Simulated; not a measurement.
# Si₂ (singlet): wave-function methods side by side at distance Si1–Si2 = 5.036 Å, 6-31G, part 3 of 4

Gaussian basis; 6-31G, core rule «outside noble gas», up to 10 orbitals frozen. Earlier steps stand in the parts before.

**11. CASSCF and MRCISD+Q, 2 electrons in 2 orbitals**

in.yaml

```yaml
crystal:
  periodic: [false, false, false]
  atoms:
    - {symbol: Si, position_ang: [0.000000, 0.000000, 0.000000]}
    - {symbol: Si, position_ang: [0.000000, 0.000000, 5.036000]}
basis:
  gaussian: {orbitals: 6-31G}
correlation: {method: fic_mrcisd_q, electrons: outside_noble_gas, active_space: {window: {electrons: 2, orbitals: 2}}}
```

Run with:

```sh
$ dft run in.yaml --threads 1 --pin off --events-out ev --progress --plain --max-ram 2393MiB
```

What it wrote:

```text
Functional definition: HF
  name "HF"
  cite "Fock, Z. Phys. 61, 126 (1930) doi:10.1007/BF01340294"
  parent pbe
  exchange = exact_x
  correlation = 0
280 factors; integrals over basis functions are off by at most 2.5e-4 eV
mean field evaluation 1: about -15712.6126 eV, gradient 2.4e0 eV
mean field evaluation 2: about -15712.6123 eV, gradient 2.4e0 eV
mean field evaluation 4: about -15712.6697 eV, gradient 1.7e-1 eV
mean field evaluation 8: about -15712.6701 eV, gradient 5.0e-3 eV
mean field evaluation 16: about -15712.6700 eV, gradient 1.3e-6 eV
mean field evaluation 32: about -15715.6996 eV, gradient 5.3e-7 eV
mean field evaluation 64: about -15715.5798 eV, gradient 1.2e-1 eV
mean field evaluation 96: about -15715.4789 eV, gradient 2.0e-5 eV
mean field evaluation 128: about -15715.6093 eV, gradient 1.6e-3 eV
mean field evaluation 160: about -15715.6827 eV, gradient 5.8e-3 eV
mean field evaluation 192: about -15715.6981 eV, gradient 2.8e-2 eV
mean field evaluation 224: about -15715.6042 eV, gradient 9.2e-1 eV
mean field evaluation 256: about -15712.3884 eV, gradient 3.7e-2 eV
mean field evaluation 288: about -15715.7004 eV, gradient 2.5e-2 eV
mean field -15715.69955197 eV, -577.5413060512 hartree, gradient 5.2e-7 eV, S^2 0.000000; 25 other end points of the search recorded, 0 dependent functions left out; unrestricted orbitals would lower it
reference -15715.57704510 eV, -577.5368040068 hartree; 14, 14 occupied and 12, 12 virtual orbitals, 280 factors
state -15716.22975253 eV, -577.5607905625 hartree
contracted CI cycle   1: correlation 0.00000000 eV, 0.0000000000 hartree, residual 6.31e0 eV
contracted CI cycle   2: correlation -1.60681539 eV, -0.0590493765 hartree, residual 9.85e-1 eV
contracted CI cycle   3: correlation -1.64724023 eV, -0.0605349620 hartree, residual 2.81e-1 eV
contracted CI cycle   4: correlation -1.65323324 eV, -0.0607552008 hartree, residual 2.47e-1 eV
contracted CI cycle   5: correlation -1.65989144 eV, -0.0609998853 hartree, residual 2.52e-1 eV
contracted CI cycle   6: correlation -1.66328201 eV, -0.0611244865 hartree, residual 1.15e-1 eV
contracted CI cycle   7: correlation -1.66401302 eV, -0.0611513506 hartree, residual 8.29e-2 eV
contracted CI cycle   8: correlation -1.66613530 eV, -0.0612293430 hartree, residual 2.73e-1 eV
contracted CI cycle   9: correlation -1.66065565 eV, -0.0610279696 hartree, residual 1.98e-1 eV
contracted CI cycle  10: correlation -1.66173809 eV, -0.0610677485 hartree, residual 4.50e-2 eV
contracted CI cycle  11: correlation -1.66183708 eV, -0.0610713864 hartree, residual 2.32e-2 eV
contracted CI cycle  12: correlation -1.66187831 eV, -0.0610729013 hartree, residual 1.64e-2 eV
contracted CI cycle  13: correlation -1.66190952 eV, -0.0610740483 hartree, residual 1.69e-2 eV
contracted CI cycle  14: correlation -1.66193123 eV, -0.0610748461 hartree, residual 1.12e-2 eV
contracted CI cycle  15: correlation -1.66193615 eV, -0.0610750271 hartree, residual 4.06e-3 eV
contracted CI cycle  16: correlation -1.66193677 eV, -0.0610750498 hartree, residual 1.79e-3 eV
contracted CI cycle  17: correlation -1.66193693 eV, -0.0610750556 hartree, residual 9.88e-4 eV
contracted CI cycle   1: correlation 0.00000000 eV, 0.0000000000 hartree, residual 6.31e0 eV
contracted CI cycle   2: correlation -1.60681539 eV, -0.0590493765 hartree, residual 9.85e-1 eV
contracted CI cycle   3: correlation -1.64724023 eV, -0.0605349620 hartree, residual 2.81e-1 eV
contracted CI cycle   4: correlation -1.65323324 eV, -0.0607552008 hartree, residual 2.47e-1 eV
contracted CI cycle   5: correlation -1.65989144 eV, -0.0609998853 hartree, residual 2.52e-1 eV
contracted CI cycle   6: correlation -1.66328201 eV, -0.0611244865 hartree, residual 1.15e-1 eV
contracted CI cycle   7: correlation -1.66401302 eV, -0.0611513506 hartree, residual 8.29e-2 eV
contracted CI cycle   8: correlation -1.66613530 eV, -0.0612293430 hartree, residual 2.73e-1 eV
contracted CI cycle   9: correlation -1.66065565 eV, -0.0610279696 hartree, residual 1.98e-1 eV
contracted CI cycle  10: correlation -1.66173809 eV, -0.0610677485 hartree, residual 4.50e-2 eV
contracted CI cycle  11: correlation -1.66183708 eV, -0.0610713864 hartree, residual 2.32e-2 eV
contracted CI cycle  12: correlation -1.66187831 eV, -0.0610729013 hartree, residual 1.64e-2 eV
contracted CI cycle  13: correlation -1.66190952 eV, -0.0610740483 hartree, residual 1.69e-2 eV
contracted CI cycle  14: correlation -1.66193123 eV, -0.0610748461 hartree, residual 1.12e-2 eV
contracted CI cycle  15: correlation -1.66193615 eV, -0.0610750271 hartree, residual 4.06e-3 eV
contracted CI cycle  16: correlation -1.66193677 eV, -0.0610750498 hartree, residual 1.79e-3 eV
contracted CI cycle  17: correlation -1.66193693 eV, -0.0610750556 hartree, residual 9.88e-4 eV
state -15716.22975253 eV, -577.5607905625 hartree; corrected -15718.05791079 eV, -577.6279741394 hartree
state -15716.05911216 eV, -577.5545196444 hartree
contracted CI cycle   1: correlation 0.00000000 eV, 0.0000000000 hartree, residual 6.14e0 eV
contracted CI cycle   2: correlation -1.54250276 eV, -0.0566859309 hartree, residual 1.18e0 eV
contracted CI cycle   3: correlation -1.60882476 eV, -0.0591232193 hartree, residual 4.62e-1 eV
contracted CI cycle   4: correlation -1.62526864 eV, -0.0597275208 hartree, residual 4.12e-1 eV
contracted CI cycle   5: correlation -1.63930038 eV, -0.0602431779 hartree, residual 3.97e-1 eV
contracted CI cycle   6: correlation -1.64964939 eV, -0.0606234969 hartree, residual 2.51e-1 eV
contracted CI cycle   7: correlation -1.65356106 eV, -0.0607672481 hartree, residual 1.79e-1 eV
contracted CI cycle   8: correlation -1.66026456 eV, -0.0610135971 hartree, residual 4.73e-1 eV
contracted CI cycle   9: correlation -1.64315350 eV, -0.0603847774 hartree, residual 3.52e-1 eV
contracted CI cycle  10: correlation -1.64668935 eV, -0.0605147175 hartree, residual 9.87e-2 eV
contracted CI cycle  11: correlation -1.64750243 eV, -0.0605445977 hartree, residual 1.09e-1 eV
contracted CI cycle  12: correlation -1.64861613 eV, -0.0605855252 hartree, residual 1.00e-1 eV
contracted CI cycle  13: correlation -1.64911251 eV, -0.0606037668 hartree, residual 5.14e-2 eV
contracted CI cycle  14: correlation -1.64923439 eV, -0.0606082460 hartree, residual 2.44e-2 eV
contracted CI cycle  15: correlation -1.64928520 eV, -0.0606101131 hartree, residual 2.33e-2 eV
contracted CI cycle  16: correlation -1.64934181 eV, -0.0606121935 hartree, residual 2.27e-2 eV
contracted CI cycle  17: correlation -1.64938041 eV, -0.0606136122 hartree, residual 1.45e-2 eV
contracted CI cycle  18: correlation -1.64939307 eV, -0.0606140775 hartree, residual 1.09e-2 eV
contracted CI cycle  19: correlation -1.64941562 eV, -0.0606149061 hartree, residual 2.71e-2 eV
contracted CI cycle  20: correlation -1.64934233 eV, -0.0606122128 hartree, residual 3.25e-2 eV
contracted CI cycle  21: correlation -1.64937040 eV, -0.0606132441 hartree, residual 8.49e-3 eV
contracted CI cycle  22: correlation -1.64937377 eV, -0.0606133679 hartree, residual 4.62e-3 eV
contracted CI cycle  23: correlation -1.64937515 eV, -0.0606134187 hartree, residual 3.16e-3 eV
contracted CI cycle  24: correlation -1.64937645 eV, -0.0606134665 hartree, residual 3.77e-3 eV
contracted CI cycle  25: correlation -1.64937749 eV, -0.0606135046 hartree, residual 3.01e-3 eV
contracted CI cycle  26: correlation -1.64937818 eV, -0.0606135300 hartree, residual 2.21e-3 eV
contracted CI cycle  27: correlation -1.64937842 eV, -0.0606135390 hartree, residual 1.29e-3 eV
contracted CI cycle  28: correlation -1.64937850 eV, -0.0606135420 hartree, residual 6.62e-4 eV
contracted CI cycle  29: correlation -1.64937853 eV, -0.0606135430 hartree, residual 4.75e-4 eV
contracted CI cycle  30: correlation -1.64937862 eV, -0.0606135464 hartree, residual 2.11e-3 eV
contracted CI cycle  31: correlation -1.64937844 eV, -0.0606135398 hartree, residual 1.04e-3 eV
state -15716.05911216 eV, -577.5545196444 hartree; corrected -15717.93174422 eV, -577.6233376033 hartree
state -15716.22975253 eV, -577.5607905625 hartree; corrected -15718.05791079 eV, -577.6279741394 hartree
state -15716.18516368 eV, -577.5591519524 hartree
contracted CI cycle   1: correlation 0.00000000 eV, 0.0000000000 hartree, residual 6.31e0 eV
contracted CI cycle   2: correlation -1.60531975 eV, -0.0589944125 hartree, residual 9.96e-1 eV
contracted CI cycle   3: correlation -1.64734976 eV, -0.0605389869 hartree, residual 2.80e-1 eV
contracted CI cycle   4: correlation -1.65505530 eV, -0.0608221605 hartree, residual 2.57e-1 eV
contracted CI cycle   5: correlation -1.66259825 eV, -0.0610993586 hartree, residual 2.20e-1 eV
contracted CI cycle   6: correlation -1.66478162 eV, -0.0611795962 hartree, residual 9.65e-2 eV
contracted CI cycle   7: correlation -1.66532166 eV, -0.0611994422 hartree, residual 6.81e-2 eV
contracted CI cycle   8: correlation -1.66629338 eV, -0.0612351523 hartree, residual 1.54e-1 eV
contracted CI cycle   9: correlation -1.66119068 eV, -0.0610476314 hartree, residual 3.62e-1 eV
contracted CI cycle  10: correlation -1.66370716 eV, -0.0611401104 hartree, residual 6.33e-2 eV
contracted CI cycle  11: correlation -1.66387441 eV, -0.0611462567 hartree, residual 2.88e-2 eV
contracted CI cycle  12: correlation -1.66392171 eV, -0.0611479949 hartree, residual 1.52e-2 eV
contracted CI cycle  13: correlation -1.66394390 eV, -0.0611488105 hartree, residual 1.71e-2 eV
contracted CI cycle  14: correlation -1.66397235 eV, -0.0611498558 hartree, residual 1.63e-2 eV
contracted CI cycle  15: correlation -1.66398672 eV, -0.0611503840 hartree, residual 7.56e-3 eV
contracted CI cycle  16: correlation -1.66398893 eV, -0.0611504654 hartree, residual 3.21e-3 eV
contracted CI cycle  17: correlation -1.66399019 eV, -0.0611505114 hartree, residual 4.60e-3 eV
contracted CI cycle  18: correlation -1.66399733 eV, -0.0611507739 hartree, residual 1.85e-2 eV
contracted CI cycle  19: correlation -1.66398212 eV, -0.0611502149 hartree, residual 8.65e-3 eV
contracted CI cycle  20: correlation -1.66398507 eV, -0.0611503233 hartree, residual 4.10e-3 eV
contracted CI cycle  21: correlation -1.66398635 eV, -0.0611503704 hartree, residual 3.05e-3 eV
contracted CI cycle  22: correlation -1.66398716 eV, -0.0611504002 hartree, residual 2.28e-3 eV
contracted CI cycle  23: correlation -1.66398760 eV, -0.0611504164 hartree, residual 1.91e-3 eV
contracted CI cycle  24: correlation -1.66398780 eV, -0.0611504237 hartree, residual 1.01e-3 eV
state -15716.18516368 eV, -577.5591519524 hartree; corrected -15718.02003462 eV, -577.6265822156 hartree
state -15716.22975253 eV, -577.5607905625 hartree; corrected -15718.05791079 eV, -577.6279741394 hartree
state -15716.05980050 eV, -577.5545449403 hartree
contracted CI cycle   1: correlation 0.00000000 eV, 0.0000000000 hartree, residual 6.14e0 eV
contracted CI cycle   2: correlation -1.54192941 eV, -0.0566648605 hartree, residual 1.18e0 eV
contracted CI cycle   3: correlation -1.60695584 eV, -0.0590545379 hartree, residual 4.58e-1 eV
contracted CI cycle   4: correlation -1.62281959 eV, -0.0596375201 hartree, residual 4.12e-1 eV
contracted CI cycle   5: correlation -1.63666280 eV, -0.0601462484 hartree, residual 3.95e-1 eV
contracted CI cycle   6: correlation -1.64671077 eV, -0.0605155044 hartree, residual 2.60e-1 eV
contracted CI cycle   7: correlation -1.65070314 eV, -0.0606622215 hartree, residual 1.88e-1 eV
contracted CI cycle   8: correlation -1.65826653 eV, -0.0609401710 hartree, residual 5.23e-1 eV
contracted CI cycle   9: correlation -1.64040150 eV, -0.0602836432 hartree, residual 3.39e-1 eV
contracted CI cycle  10: correlation -1.64357497 eV, -0.0604002662 hartree, residual 1.10e-1 eV
contracted CI cycle  11: correlation -1.64443923 eV, -0.0604320271 hartree, residual 1.13e-1 eV
contracted CI cycle  12: correlation -1.64584387 eV, -0.0604836467 hartree, residual 1.16e-1 eV
contracted CI cycle  13: correlation -1.64649417 eV, -0.0605075448 hartree, residual 6.00e-2 eV
contracted CI cycle  14: correlation -1.64664360 eV, -0.0605130360 hartree, residual 2.80e-2 eV
contracted CI cycle  15: correlation -1.64669204 eV, -0.0605148165 hartree, residual 2.33e-2 eV
contracted CI cycle  16: correlation -1.64673998 eV, -0.0605165781 hartree, residual 2.25e-2 eV
contracted CI cycle  17: correlation -1.64677954 eV, -0.0605180319 hartree, residual 1.54e-2 eV
contracted CI cycle  18: correlation -1.64679509 eV, -0.0605186033 hartree, residual 1.20e-2 eV
contracted CI cycle  19: correlation -1.64685288 eV, -0.0605207269 hartree, residual 5.46e-2 eV
contracted CI cycle  20: correlation -1.64674898 eV, -0.0605169089 hartree, residual 2.40e-2 eV
contracted CI cycle  21: correlation -1.64676800 eV, -0.0605176079 hartree, residual 8.62e-3 eV
contracted CI cycle  22: correlation -1.64677174 eV, -0.0605177453 hartree, residual 4.88e-3 eV
contracted CI cycle  23: correlation -1.64677298 eV, -0.0605177908 hartree, residual 3.06e-3 eV
contracted CI cycle  24: correlation -1.64677381 eV, -0.0605178214 hartree, residual 3.33e-3 eV
contracted CI cycle  25: correlation -1.64677486 eV, -0.0605178597 hartree, residual 3.27e-3 eV
contracted CI cycle  26: correlation -1.64677563 eV, -0.0605178882 hartree, residual 2.57e-3 eV
contracted CI cycle  27: correlation -1.64677595 eV, -0.0605179001 hartree, residual 1.25e-3 eV
contracted CI cycle  28: correlation -1.64677604 eV, -0.0605179031 hartree, residual 7.81e-4 eV
contracted CI cycle  29: correlation -1.64677608 eV, -0.0605179046 hartree, residual 7.08e-4 eV
contracted CI cycle  30: correlation -1.64677628 eV, -0.0605179119 hartree, residual 3.24e-3 eV
contracted CI cycle  31: correlation -1.64677594 eV, -0.0605178996 hartree, residual 1.24e-3 eV
contracted CI cycle  32: correlation -1.64677599 eV, -0.0605179016 hartree, residual 4.33e-4 eV
state -15716.05980050 eV, -577.5545449403 hartree; corrected -15717.92460717 eV, -577.6230753216 hartree
state -15716.22975253 eV, -577.5607905625 hartree; corrected -15718.05791079 eV, -577.6279741394 hartree
state -15715.90701636 eV, -577.5489302269 hartree
contracted CI cycle   1: correlation 0.00000000 eV, 0.0000000000 hartree, residual 7.18e0 eV
contracted CI cycle   2: correlation -3.11640468 eV, -0.1145257596 hartree, residual 2.34e0 eV
contracted CI cycle   3: correlation -3.46928137 eV, -0.1274937389 hartree, residual 9.53e-1 eV
contracted CI cycle   4: correlation -3.51594320 eV, -0.1292085293 hartree, residual 3.67e-1 eV
contracted CI cycle   5: correlation -3.52113999 eV, -0.1293995078 hartree, residual 1.20e-1 eV
contracted CI cycle   6: correlation -3.52190658 eV, -0.1294276795 hartree, residual 5.15e-2 eV
contracted CI cycle   7: correlation -3.52204098 eV, -0.1294326186 hartree, residual 2.12e-2 eV
contracted CI cycle   8: correlation -3.52206419 eV, -0.1294334717 hartree, residual 7.40e-3 eV
contracted CI cycle   9: correlation -3.52206631 eV, -0.1294335495 hartree, residual 2.70e-3 eV
contracted CI cycle  10: correlation -3.52206657 eV, -0.1294335592 hartree, residual 9.62e-4 eV
contracted CI cycle  11: correlation -3.52206663 eV, -0.1294335612 hartree, residual 4.95e-4 eV
contracted CI cycle  12: correlation -3.52206664 eV, -0.1294335617 hartree, residual 2.01e-4 eV
state -15715.90701636 eV, -577.5489302269 hartree; corrected -15721.88496407 eV, -577.7686157531 hartree
state -15715.90701636 eV, -577.5489302269 hartree; corrected -15721.88496407 eV, -577.7686157531 hartree
the orbitals are reached from a further start. From the first start the search ends at -15716.18516368 eV, -577.5591519524 hartree
WARN: the results are in doubt because another end's mean lies 0.323 eV lower, and its corrected mean 3.827 eV higher
Total energy: -15721.88496407 eV, -577.7686157531 hartree
In doubt: another end's mean lies 0.323 eV lower, and its corrected mean 3.827 eV higher
```

Run time: 5 s. Hardware: 1 thread of Arm Neoverse V1, shared host.

From the report: 2 determinants; active occupations 1.00, 1.00. The program marks this result as in doubt; its last lines say why.

(Continued in part 4 of 4.)
